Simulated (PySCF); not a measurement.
# NF3 (nitrogen trifluoride): M06-2X/STO-6G

Aim: the vertical ionisation energy of NF3 (nitrogen trifluoride) at M06-2X/STO-6G, from 2 runs. The job is set up through a Python script.

The results are computed with PySCF 2.14.0.

6 further runs of the same task are left out: 6 set aside as unsound or not needed.

### Step 1. The molecule

NF3 has 4 atoms, charge 0, and is taken as a singlet. SMILES: `FN(F)F`. The shape is that of a GFN2-xTB optimisation.

Bond lengths: F1–N2 1.359 Å, N2–F3 1.359 Å, N2–F4 1.359 Å. Angles: F1–N2–F3 103.3°, F1–N2–F4 103.2°, F3–N2–F4 103.2°.

### Step 2. The energy at M06-2X/STO-6G

job.py

```python
# FN(F)F
from pyscf import gto, dft

molecule = gto.M(
    atom='F 0.623050 -0.000560 1.070480; N 0.341300 -0.071640 -0.257040; F -0.635810 -1.014280 -0.318110; F -0.328540 1.086490 -0.495330',
    basis='sto-6g',
    verbose=4,
    spin=0,
    max_memory=1860,
)

calc0 = dft.RKS(molecule, xc='m06-2x')
calc0.conv_tol = 1e-10
calc0.grids.level = 5
calc0.kernel()
if not calc0.converged:
    calc0 = calc0.newton().run(calc0.mo_coeff, calc0.mo_occ)

e_final = calc0.e_tot
print('Final energy', e_final)
```

On the command line:

```
$ OMP_NUM_THREADS=1 python job.py
```

Standard output:

```text
PySCF version 2.14.0

[INPUT] num. atoms = 4
[INPUT] num. electrons = 34
[INPUT] charge = 0
[INPUT] spin (= nelec alpha-beta = 2S) = 0
[INPUT] symmetry False subgroup None
[INPUT] Mole.unit = angstrom
[INPUT] Symbol           X                Y                Z      unit          X                Y                Z       unit  Magmom
[INPUT]  1 F      0.623050000000  -0.000560000000   1.070480000000 AA    1.177393861910  -0.001058246630   2.022914021824 Bohr   0.0
[INPUT]  2 N      0.341300000000  -0.071640000000  -0.257040000000 AA    0.644963526314  -0.135379979564  -0.485735203058 Bohr   0.0
[INPUT]  3 F     -0.635810000000  -1.014280000000  -0.318110000000 AA   -1.201506767260  -1.916711413624  -0.601140777485 Bohr   0.0
[INPUT]  4 F     -0.328540000000   1.086490000000  -0.495330000000 AA   -0.620850620965   2.053168537079  -0.936038041281 Bohr   0.0

nuclear repulsion = 133.948493355367
number of shells = 12
number of NR pGTOs = 120
number of NR cGTOs = 20
basis = sto-6g
ecp = {}

******** <class 'pyscf.dft.rks.RKS'> ********
method = RKS
initial guess = minao
damping factor = 0
level_shift factor = 0
DIIS = <class 'pyscf.scf.diis.CDIIS'>
diis_start_cycle = 1
diis_space = 8
diis_damp = 0
SCF conv_tol = 1e-10
SCF conv_tol_grad = None
SCF max_cycles = 50
direct_scf = True
direct_scf_tol = 1e-13
XC library pyscf.dft.libxc version 7.0.0
    S. Lehtola, C. Steigemann, M. J.T. Oliveira, and M. A.L. Marques.,  SoftwareX 7, 1–5 (2018)
XC functionals = m06-2x
    Y. Zhao and D. G. Truhlar.,  Theor. Chem. Acc. 120, 215 (2008)
    Y. Zhao and D. G. Truhlar.,  Theor. Chem. Acc. 120, 215 (2008)
radial grids:
    Treutler-Ahlrichs [JCP 102, 346 (1995); DOI:10.1063/1.469408] (M4) radial grids

becke partition: Becke, JCP 88, 2547 (1988); DOI:10.1063/1.454033
pruning grids: <function nwchem_prune>
grids dens level: 5
symmetrized grids: False
atomic radii adjust function: <function treutler_atomic_radii_adjust>
small_rho_cutoff = 0
Set gradient conv threshold to 1e-05
Initial guess from minao.
tot grids = 173752
init E= -352.726129258244
  HOMO = -0.304254130843571  LUMO = 0.150136512803059  gap/eV = 12.36460
cycle= 1 E= -352.106646164579  delta_E= 0.619  |g|= 0.81  |ddm|= 2.77
  HOMO = -0.27281296917417  LUMO = 0.158591068253573  gap/eV = 11.73910
cycle= 2 E= -352.153183976553  delta_E= -0.0465  |g|= 0.771  |ddm|=  1.8
  HOMO = -0.258088467137943  LUMO = 0.274748532981284  gap/eV = 14.49923
cycle= 3 E= -352.326196881383  delta_E= -0.173  |g|= 0.0167  |ddm|= 0.828
  HOMO = -0.261228484355791  LUMO = 0.280327910821886  gap/eV = 14.73650
cycle= 4 E= -352.326476940871  delta_E= -0.00028  |g|= 0.00448  |ddm|= 0.0593
  HOMO = -0.260974217961562  LUMO = 0.28084750680481  gap/eV = 14.74372
cycle= 5 E= -352.32649793769  delta_E= -2.1e-05  |g|= 0.000232  |ddm|= 0.0211
  HOMO = -0.260971189734289  LUMO = 0.280817176101315  gap/eV = 14.74281
cycle= 6 E= -352.326497985061  delta_E= -4.74e-08  |g|= 5.18e-05  |ddm|= 0.000896
  HOMO = -0.260969290397054  LUMO = 0.280815986562678  gap/eV = 14.74273
cycle= 7 E= -352.326497988088  delta_E= -3.03e-09  |g|= 1.31e-05  |ddm|= 0.000245
  HOMO = -0.260968796333856  LUMO = 0.280818064516136  gap/eV = 14.74277
cycle= 8 E= -352.326497988176  delta_E= -8.73e-11  |g|= 2.95e-06  |ddm|= 3.06e-05
  HOMO = -0.26096858451837  LUMO = 0.280818172913073  gap/eV = 14.74277
Extra cycle  E= -352.32649798818  delta_E= -4.32e-12  |g|= 1.58e-06  |ddm|= 8e-06
converged SCF energy = -352.32649798818
Final energy -352.3264979881801
```

Wall time 5.1 s (1 thread of Intel Xeon Platinum 8375C at 2.90GHz (Ice Lake), shared host); peak memory 0.21 GiB.

### Step 3. The doublet cation, same level

job.py

```python
from pyscf import gto, dft

mol = gto.Mole()
mol.atom = '''
F      1.177394    -0.001058     2.022914
N      0.644964    -0.135380    -0.485735
F     -1.201507    -1.916711    -0.601141
F     -0.620851     2.053169    -0.936038
'''
mol.unit = 'bohr'
mol.verbose = 4
mol.spin = 1
mol.basis = 'sto-6g'
mol.charge = 1
mol.max_memory = 1860
mol.build()

calc0 = dft.UKS(mol)
calc0.xc = 'm06-2x'
calc0.grids.level = 5
calc0.conv_tol = 1e-10
calc0.kernel()
if not calc0.converged:
    calc0 = calc0.newton().run(calc0.mo_coeff, calc0.mo_occ)

e_tot = calc0.e_tot
print('E(%s) = %.9f' % ('M06-2X', e_tot))
```

On the command line:

```
$ OMP_NUM_THREADS=1 python job.py
```

Standard output:

```text
PySCF version 2.14.0

[INPUT] num. atoms = 4
[INPUT] num. electrons = 33
[INPUT] charge = 1
[INPUT] spin (= nelec alpha-beta = 2S) = 1
[INPUT] symmetry False subgroup None
[INPUT] Mole.unit = bohr
[INPUT] Symbol           X                Y                Z      unit          X                Y                Z       unit  Magmom
[INPUT]  1 F      0.623050073074  -0.000559869489   1.070479988451 AA    1.177394000000  -0.001058000000   2.022914000000 Bohr   0.0
[INPUT]  2 N      0.341300250664  -0.071640010814  -0.257039892546 AA    0.644964000000  -0.135380000000  -0.485735000000 Bohr   0.0
[INPUT]  3 F     -0.635810123161  -1.014279781120  -0.318110117750 AA   -1.201507000000  -1.916711000000  -0.601141000000 Bohr   0.0
[INPUT]  4 F     -0.328540200577   1.086490244967  -0.495329978155 AA   -0.620851000000   2.053169000000  -0.936038000000 Bohr   0.0

nuclear repulsion = 133.948482752969
number of shells = 12
number of NR pGTOs = 120
number of NR cGTOs = 20
basis = sto-6g
ecp = {}

******** <class 'pyscf.dft.uks.UKS'> ********
method = UKS
initial guess = minao
damping factor = 0
level_shift factor = 0
DIIS = <class 'pyscf.scf.diis.CDIIS'>
diis_start_cycle = 1
diis_space = 8
diis_damp = 0
SCF conv_tol = 1e-10
SCF conv_tol_grad = None
SCF max_cycles = 50
direct_scf = True
direct_scf_tol = 1e-13
number electrons alpha = 17  beta = 16
XC library pyscf.dft.libxc version 7.0.0
    S. Lehtola, C. Steigemann, M. J.T. Oliveira, and M. A.L. Marques.,  SoftwareX 7, 1–5 (2018)
XC functionals = m06-2x
    Y. Zhao and D. G. Truhlar.,  Theor. Chem. Acc. 120, 215 (2008)
    Y. Zhao and D. G. Truhlar.,  Theor. Chem. Acc. 120, 215 (2008)
radial grids:
    Treutler-Ahlrichs [JCP 102, 346 (1995); DOI:10.1063/1.469408] (M4) radial grids

becke partition: Becke, JCP 88, 2547 (1988); DOI:10.1063/1.454033
pruning grids: <function nwchem_prune>
grids dens level: 5
symmetrized grids: False
atomic radii adjust function: <function treutler_atomic_radii_adjust>
small_rho_cutoff = 0
Set gradient conv threshold to 1e-05
tot grids = 173752
init E= -352.726128469074
[... the frontier-level lines of each cycle are left out ...]


cycle= 1 E= -351.587317068298  delta_E= 1.14  |g|= 0.756  |ddm|=    2
cycle= 2 E= -351.431498162806  delta_E= 0.156  |g|= 0.94  |ddm|= 1.83
cycle= 3 E= -351.960944634389  delta_E= -0.529  |g|= 0.0168  |ddm|=    1
cycle= 4 E= -351.961528230588  delta_E= -0.000584  |g|= 0.00586  |ddm|= 0.0527
cycle= 5 E= -351.961614853475  delta_E= -8.66e-05  |g|= 0.00109  |ddm|= 0.0261
cycle= 6 E= -351.961617756445  delta_E= -2.9e-06  |g|= 0.000458  |ddm|= 0.00438
cycle= 7 E= -351.961618017737  delta_E= -2.61e-07  |g|= 0.000255  |ddm|= 0.00132
cycle= 8 E= -351.961618096391  delta_E= -7.87e-08  |g|= 3.98e-05  |ddm|= 0.000648
cycle= 9 E= -351.961618099745  delta_E= -3.35e-09  |g|= 8.71e-06  |ddm|= 0.000147
cycle= 10 E= -351.961618099906  delta_E= -1.61e-10  |g|= 2.23e-06  |ddm|= 3.51e-05
cycle= 11 E= -351.961618099919  delta_E= -1.34e-11  |g|= 4.82e-07  |ddm|= 1.15e-05
Extra cycle  E= -351.96161809992  delta_E= -4.55e-13  |g|= 2.98e-07  |ddm|= 1.19e-06
converged SCF energy = -351.96161809992  <S^2> = 0.76274607  2S+1 = 2.0127057
E(M06-2X) = -351.961618100
```

Run time: 9.6 s. Hardware: 1 thread of Intel Xeon Platinum 8375C at 2.90GHz (Ice Lake), shared host; peak memory 0.22 GiB.

### Step 4. Outcome

Level: M06-2X/STO-6G.

| quantity | value |
| --- | --- |
| singlet NF3: total energy | -352.32650 Eh |
| singlet NF3: dipole moment | 0.53 D |
| singlet NF3: HOMO energy | -7.10 eV |
| singlet NF3: LUMO energy | 7.64 eV |
| singlet NF3: HOMO–LUMO gap | 14.74 eV |
| doublet cation: total energy | -351.96162 Eh |
| doublet cation: HOMO energy (highest over α and β) | -19.80 eV |
| doublet cation: LUMO energy (lowest over α and β) | -12.75 eV |
| doublet cation: ⟨S²⟩ | 0.763 |
| vertical ionisation energy (to the doublet cation) | 9.929 eV |

What this shows: The vertical ionisation energy comes to 9.93 eV (958 kJ/mol). The negative HOMO energy of the first species, 7.10 eV, lies 2.83 eV below that difference. In a minimal basis such a difference can be off by several eV, whatever the method. Mulliken charges (singlet NF3) run from -0.04 on F1 to +0.13 on N2.
